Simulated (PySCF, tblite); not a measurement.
# fluoroethene (C2H3F): infrared bands, NMR shifts and spin-spin couplings

Wanted: the infrared bands, NMR shifts and spin-spin couplings of fluoroethene (C2H3F) (`C=CF`), by calculation.

Computed with tblite 0.8.0 and PySCF 2.14.0, with density-fitted response routines of our own, on a single molecule in the gas phase. Atoms count from 0, in the outputs and in this text.

### 1 The molecule as given

6 atoms, charge 0, multiplicity 1; geometry from: GFN2-xTB.

Bonds of the start (Å): C0–C1 1.31, C1–F2 1.34, C0–H3 1.07, C0–H4 1.08, C1–H5 1.08.

### 2 Vibrational analysis with GFN2-xTB

What the job is given:

```
{"job": {"kind": "ir", "xc": "GFN2-xTB", "basis": "xTB"}, "charge": 0, "multiplicity": 1}
C      0.689561    -0.117150    -0.037370
C     -0.616525     0.026985    -0.002170
F     -1.195397     1.166595     0.406140
H      1.128375    -1.039093    -0.367369
H      1.349143     0.677902     0.261777
H     -1.352034    -0.713249    -0.282582
```

**Question.** This job is followed by: GIAO PBE0/pcSseg-1 NMR shielding, non-relativistic, gas phase; B3LYP/pcJ-1 indirect spin-spin coupling, non-relativistic, gas phase. What will the session give for the following? strongest single infrared mode (GFN2-xTB); zero-point energy (GFN2-xTB); 13C shifts against TMS (PBE0/pcSseg-1); 1H shifts against TMS (PBE0/pcSseg-1); 19F shifts against CFCl3 (PBE0/pcSseg-1); largest coupling of the table (B3LYP/pcJ-1).

The runs gave:

| quantity | value |
| --- | --- |
| strongest single infrared mode (GFN2-xTB) | 1123 cm⁻¹, 113 km/mol |
| zero-point energy (GFN2-xTB) | 26.8 kcal/mol |
| 13C shifts against TMS (PBE0/pcSseg-1) | 165.4, 100.1 ppm |
| 1H shifts against TMS (PBE0/pcSseg-1) | 6.94, 5.11, 4.67 ppm |
| 19F shifts against CFCl3 (PBE0/pcSseg-1) | -105.4 ppm |
| measured, and computed on the same scale | H5 δ 6.17, 6.94; H3 δ 4.03, 4.67; H4 δ 4.37, 5.11; F2 δ -113.0, -105.4 ppm |
| largest coupling of the table (B3LYP/pcJ-1) | 1J(C,F) C1–F2, -334.7 Hz |

What this shows: All 12 modes are real, so the xTB geometry is a minimum. The strongest single mode, at 1123 cm⁻¹, is carried by C1, F2, H5, H4. GFN2-xTB is a fitted tight-binding method: band positions and strengths are rough. Its intensities can rank the bands wrongly. The most deshielded hydrogen is H5 (hydrogen on an alkene CH), at 6.94 ppm: olefinic region. At PBE0/pcSseg-1: The largest span, 217 ppm, is at F2, where the paramagnetic term is -196 ppm. Against the measured 1H shifts the unscaled results are off by 0.72 ppm on average (signed mean +0.72, 3 signals). The one measured 19F shift is missed by +7.6 ppm (computed less measured, unscaled). Vibration, temperature and solvent are missing from the calculation, so part of the miss against the measured shifts is not the functional's. Of the pairs tabulated at B3LYP/pcJ-1, C1–F2 couples most strongly (-334.7 Hz; Fermi contact -320.1 Hz). The 4 measured couplings differ from the computed sizes by 1.6 Hz on average; vibrational averaging and surroundings are not included.

**Sources of the measured values.**

From Pretsch, Buehlmann, Badertscher, Structure Determination of Organic Compounds, 4th ed. (2009), for a solution: 1H shift of H5 against TMS 6.17 ppm; 1H shift of H3 against TMS 4.03 ppm; 1H shift of H4 against TMS 4.37 ppm.

G. Saielli, R. Bini, A. Bagno, Computational 19F NMR. 2. Organic compounds, RSC Adv. 2014, ESI (exp. from Berger-Braun-Kalinowski 1994 and Everett 1995) reports: 19F shift of F2 against CFCl3 (phase not stated) -113 ppm.

Wall time of the runs with 6 atoms in the input, where recorded: PBE0/pcSseg-1 NMR shielding, 2.5 s; B3LYP/pcJ-1 indirect spin-spin coupling, 3.6 s. They ran on one thread (processor not recorded). This isn't a like-for-like benchmark.
